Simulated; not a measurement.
# The cluster PbBr2: single points with varied inputs

How do the results and run time of the cluster PbBr2 respond when the settings are drawn wide?

Method: the settings change from run to run; program: unnamed code, Gaussian basis.

## Step 1: The geometry

The structure was relaxed beforehand with B3LYP-D4 in a triple-zeta def2 set. Pb takes a core potential in def2 sets; no spin-orbit term is included.

3 atoms, charge 0, spin multiplicity 1.

Atoms are counted from 1 here; the program's logs count them from 0.

Bond lengths: Pb1–Br2 2.635 Å, Pb1–Br3 2.635 Å. Angles: Br2–Pb1–Br3 100.8°.

Coordinates:

```xyz
3

Pb    0.8785    0.0209    0.6930
Br    0.7777    0.4580   -1.9035
Br   -1.6562   -0.4790    1.2105
```

## Step 2: r2SCAN50/def2-TZVP

This run has density fitting with def2-universal-jkfit, D4 dispersion.

Contents of in.yaml:

```yaml
crystal:
  periodic: [false, false, false]
  atoms:
    - {symbol: Pb, position_ang: [0.878533, 0.020943, 0.692973]}
    - {symbol: Br, position_ang: [0.777716, 0.458028, -1.903495]}
    - {symbol: Br, position_ang: [-1.656250, -0.478970, 1.210512]}
basis:
  gaussian: {orbitals: def2-TZVP, fitting: {mean_field: def2-universal-jkfit}}
hamiltonian: {xc: {name: r2SCAN50}, dispersion: d4}
scf: {omitted_lower_state_checks: [starts]}
```

Command:

```console
$ dft run in.yaml --threads 4 --pin off --events-out ev --progress --plain --max-ram 3916MiB
```

The log of the run:

```text
Functional definition: r2SCAN50
  name "r2SCAN50"
  cite "Bursch, Neugebauer, Ehlert & Grimme, J. Chem. Phys. 156, 134105 (2022) doi:10.1063/5.0086040"
  cite "Furness, Kaplan, Ning, Perdew & Sun, J. Phys. Chem. Lett. 11, 8208 (2020) doi:10.1021/acs.jpclett.0c02405"
  cite "Furness, Kaplan, Ning, Perdew & Sun, J. Phys. Chem. Lett. 11, 9248 (2020) doi:10.1021/acs.jpclett.0c03077"
  parent r2scan
  parameter a = 0.5
  parameter k0 = 0.174
  parameter k1 = 0.065
  parameter a1 = 4.9479
  exchange = (1 - a)*r2scan_x(k0 = k0, k1 = k1, a1 = a1) + a*exact_x
  correlation = r2scan_c
these checks for a lower state are left out or cut short: starts
783 factors; integrals over basis functions are off by at most 2.8e-1 eV
mean field evaluation 1: about -145341.4687 eV, gradient 1.9e1 eV
mean field evaluation 2: about -145341.2483 eV, gradient 2.5e1 eV
mean field evaluation 4: about -145342.8460 eV, gradient 3.1e-1 eV
mean field evaluation 8: about -145342.8442 eV, gradient 1.3e-2 eV
mean field -145342.84423338 eV, -5341.2510086585 hartree, gradient 3.5e-5 eV, S^2 0.000000; 0 other end points of the search recorded, 0 dependent functions left out
reference -145342.84423961 eV, -5341.2510088876 hartree; 46, 46 occupied and 100, 100 virtual orbitals, 783 factors
Total energy: -145342.87782747 eV, -5341.2522432186 hartree
Checks for a lower state left out: starts
```

Run time: 2.1 s. Hardware: 4 threads of AMD EPYC 7B13, shared host.

## Step 3: PBE0/def2-TZVPP

This run has relativity set to none.

Contents of in.yaml:

```yaml
crystal:
  periodic: [false, false, false]
  atoms:
    - {symbol: Pb, position_ang: [0.878533, 0.020943, 0.692973]}
    - {symbol: Br, position_ang: [0.777716, 0.458028, -1.903495]}
    - {symbol: Br, position_ang: [-1.656250, -0.478970, 1.210512]}
basis:
  gaussian: {orbitals: def2-TZVPP}
hamiltonian: {xc: {name: PBE0}, pseudopotentials: {relativity: none}}
output: {forces: true}
```

Launched as before.

The log of the run:

```text
Functional definition: PBE0
  name "PBE0"
  cite "Adamo & Barone, J. Chem. Phys. 110, 6158 (1999) doi:10.1063/1.478522"
  cite "Perdew, Burke & Ernzerhof, Phys. Rev. Lett. 77, 3865 (1996) doi:10.1103/PhysRevLett.77.3865"
  parent pbe
  parameter a = 0.25
  parameter kappa = 0.804
  parameter beta = 0.06672455060314922
  exchange = (1 - a)*pbe_x(kappa = kappa, mu = beta*pi^2/3) + a*exact_x
  correlation = pbe_c(beta = beta)
1256 factors; their error is unknown
mean field evaluation 1: about -145325.9707 eV, gradient 1.9e1 eV
mean field evaluation 2: about -145322.9375 eV, gradient 3.8e1 eV
mean field evaluation 4: about -145327.4164 eV, gradient 8.3e-1 eV
mean field evaluation 8: about -145328.3287 eV, gradient 1.5e-1 eV
mean field evaluation 16: about -145328.3287 eV, gradient 6.0e-6 eV
mean field -145328.32874116 eV, -5340.7175741585 hartree, gradient 2.6e-6 eV, S^2 0.000000; 0 other end points of the search recorded, 0 dependent functions left out
the calculation of the forces begins
reference -145328.32876852 eV, -5340.7175751638 hartree; 46, 46 occupied and 100, 100 virtual orbitals, 1256 factors
Total energy: -145328.32876852 eV, -5340.7175751638 hartree
Atom 0 at     0.878533     0.020943     0.692973 Å, force    -0.273635    -0.006523    -0.215841 eV/Å
Atom 1 at     0.777716     0.458028    -1.903495 Å, force     0.005890    -0.047142     0.275429 eV/Å
Atom 2 at    -1.656250    -0.478970     1.210512 Å, force     0.267746     0.053664    -0.059589 eV/Å
Dipole moment:     0.719606     0.017154     0.567619 e Å
```

Run time: 1.9 s. Hardware: 4 threads of AMD EPYC 7B13, shared host.

Largest force 0.349 eV/Å, dipole 4.40 D.

## Step 4: wPBEh/def2-SVPD

This run has multiplicity 3, a point charge of -1.00 e beside it.

Contents of in.yaml:

```yaml
crystal:
  periodic: [false, false, false]
  atoms:
    - {symbol: Pb, position_ang: [0.878533, 0.020943, 0.692973]}
    - {symbol: Br, position_ang: [0.777716, 0.458028, -1.903495]}
    - {symbol: Br, position_ang: [-1.656250, -0.478970, 1.210512]}
basis:
  gaussian: {orbitals: def2-SVPD, point_charges: [{charge: -1.00, position_ang: [4.446, 0.967, -0.634]}]}
magnetization: {spin_polarized: true, initial_magnetization: 2}
hamiltonian: {xc: {name: wPBEh}}
scf: {omitted_lower_state_checks: [starts]}
```

Same command.

The log of the run:

```text
Functional definition: wPBEh
  name "wPBEh"
  cite "Heyd, Scuseria & Ernzerhof, J. Chem. Phys. 118, 8207 (2003) doi:10.1063/1.1564060"
  cite "Krukau, Vydrov, Izmaylov & Scuseria, J. Chem. Phys. 125, 224106 (2006) doi:10.1063/1.2404663"
  cite "Heyd & Scuseria, J. Chem. Phys. 120, 7274 (2004) doi:10.1063/1.1668634"
  cite "Ernzerhof & Perdew, J. Chem. Phys. 109, 3313 (1998) doi:10.1063/1.476928"
  cite "Perdew, Burke & Ernzerhof, Phys. Rev. Lett. 77, 3865 (1996) doi:10.1103/PhysRevLett.77.3865"
  parent pbe
  parameter a = 0.25
  parameter omega = 0.11/bohr
  exchange = wpbe_x - a*pbe_x_sr(omega) + a*exact_x_sr(omega)
  correlation = pbe_c
these checks for a lower state are left out or cut short: starts
1207 factors; integrals over basis functions are off by at most 2.1e-4 eV
68 factors; integrals over basis functions are off by at most 4.0e-5 eV
mean field evaluation 1: about -145306.6713 eV, gradient 1.2e1 eV
mean field evaluation 2: about -145300.2464 eV, gradient 2.9e1 eV
mean field evaluation 4: about -145307.7084 eV, gradient 4.3e0 eV
mean field evaluation 8: about -145307.8681 eV, gradient 2.1e-1 eV
mean field evaluation 16: about -145307.8688 eV, gradient 6.6e-3 eV
mean field -145307.86876162 eV, -5339.9656837786 hartree, gradient 8.5e-6 eV, S^2 2.006913; 0 other end points of the search recorded, 0 dependent functions left out
reference -145307.86880933 eV, -5339.9656855319 hartree; 47, 45 occupied and 67, 69 virtual orbitals, 1207 factors
Total energy: -145307.86880933 eV, -5339.9656855319 hartree
Checks for a lower state left out: starts
```

It took 3.3 s on 4 threads of AMD EPYC 7B13, shared host.

⟨S²⟩ 2.007.

## Step 5: B97M-V/def2-mTZVP

This run has density fitting with def2-universal-jkfit.

Contents of in.yaml:

```yaml
crystal:
  periodic: [false, false, false]
  atoms:
    - {symbol: Pb, position_ang: [0.878533, 0.020943, 0.692973]}
    - {symbol: Br, position_ang: [0.777716, 0.458028, -1.903495]}
    - {symbol: Br, position_ang: [-1.656250, -0.478970, 1.210512]}
basis:
  gaussian: {orbitals: def2-mTZVP, fitting: {mean_field: def2-universal-jkfit}}
hamiltonian: {xc: {name: B97M-V}}
scf: {omitted_lower_state_checks: [starts]}
output: {forces: true}
```

Launched as before.

The log of the run:

```text
Functional definition: B97M-V
  name "B97M-V"
  cite "Mardirossian & Head-Gordon, J. Chem. Phys. 142, 074111 (2015) doi:10.1063/1.4907719"
  cite "Becke, J. Chem. Phys. 107, 8554 (1997) doi:10.1063/1.475007"
  cite "Vydrov & Van Voorhis, J. Chem. Phys. 133, 244103 (2010) doi:10.1063/1.3521275"
  # Of w^i u^j: cxij and so on, Table III.
  parameter cx00 = 1.000
  parameter cx01 = 1.308
  parameter cx02 = 1.901
  parameter cx10 = 0.416
  parameter cx11 = 3.070
  parameter css00 = 1.000
  parameter css02 = -1.855
  parameter css10 = -5.668
  parameter css32 = -20.497
  parameter css42 = -20.364
  parameter cos00 = 1.000
  parameter cos01 = 1.573
  parameter cos03 = -6.298
  parameter cos10 = 2.535
  parameter cos32 = -6.427
  parameter b = 6.0
  parameter c = 0.01
  gx(w, u) = cx00 + cx01*u + cx02*u^2 + (cx10 + cx11*u)*w
  gss(w, u) = css00 + css02*u^2 + css10*w + (css32*w^3 + css42*w^4)*u^2
  gos(w, u) = cos00 + cos01*u + cos03*u^3 + cos10*w + cos32*w^3*u^2
  exchange = spin_sum(e_x_unif_s*gx(b97_w, b97_u_x))
  correlation = spin_sum(e_c_pw_mod_same_spin*gss(b97_w, b97_u_same))
      + integral(e_c_pw_mod_opposite_spin*gos(b97_w_opposite, b97_u_opposite)) + vv10(b, c)
these checks for a lower state are left out or cut short: starts
783 factors; integrals over basis functions are off by at most 2.4e-2 eV
mean field evaluation 1: about -145317.2765 eV, gradient 2.1e1 eV
mean field evaluation 2: about -145304.5533 eV, gradient 6.4e1 eV
mean field evaluation 4: about -145319.1308 eV, gradient 2.3e0 eV
mean field evaluation 8: about -145319.1464 eV, gradient 8.9e-2 eV
mean field evaluation 16: about -145319.1464 eV, gradient 7.5e-6 eV
mean field -145319.14639568 eV, -5340.3801291862 hartree, gradient 6.4e-6 eV, S^2 0.000000; 0 other end points of the search recorded, 0 dependent functions left out
the calculation of the forces begins
reference -145319.14644871 eV, -5340.3801311348 hartree; 46, 46 occupied and 62, 62 virtual orbitals, 783 factors
Total energy: -145319.14644871 eV, -5340.3801311348 hartree
Atom 0 at     0.878533     0.020943     0.692973 Å, force     0.126112     0.003006     0.099476 eV/Å
Atom 1 at     0.777716     0.458028    -1.903495 Å, force    -0.009100     0.019268    -0.118769 eV/Å
Atom 2 at    -1.656250    -0.478970     1.210512 Å, force    -0.117012    -0.022274     0.019293 eV/Å
Dipole moment:     0.741428     0.017674     0.584832 e Å
Checks for a lower state left out: starts
```

Run time: 2.5 s. Hardware: 4 threads of AMD EPYC 7B13, shared host.

Largest force 0.161 eV/Å, dipole 4.54 D.

## Step 6: All runs side by side

| level | charge | multiplicity | geometry | functions | energy (eV) | time |
| --- | --- | --- | --- | --- | --- | --- |
| r2SCAN50/def2-TZVP | 0 | 1 | relaxed | 146 | -145342.878 | 2.1 s |
| PBE0/def2-TZVPP | 0 | 1 | relaxed | 146 | -145328.329 | 1.9 s |
| wPBEh/def2-SVPD | 0 | 3 | relaxed, point charge | 114 | -145307.869 | 3.3 s |
| B97M-V/def2-mTZVP | 0 | 1 | relaxed | 108 | -145319.146 | 2.5 s |

## Step 7: Outcome

| quantity | value |
| --- | --- |
| runs | 4 |
| quickest | PBE0/def2-TZVPP, 1.9 s |
| slowest | wPBEh/def2-SVPD, 3.3 s |
| spread of total energies, same state and geometry | 23.7 eV |
| dipole, same state and geometry | 4.40 to 4.54 D |

What this shows: The times lie within a factor of two. Total energies at one charge and spin differ by 24 eV between levels, so only differences within one level mean anything. At the B3LYP-D4/def2-TZVP geometry and in the same state, the sound runs without point charges leave forces up to 0.35 eV/Å (PBE0/def2-TZVPP).
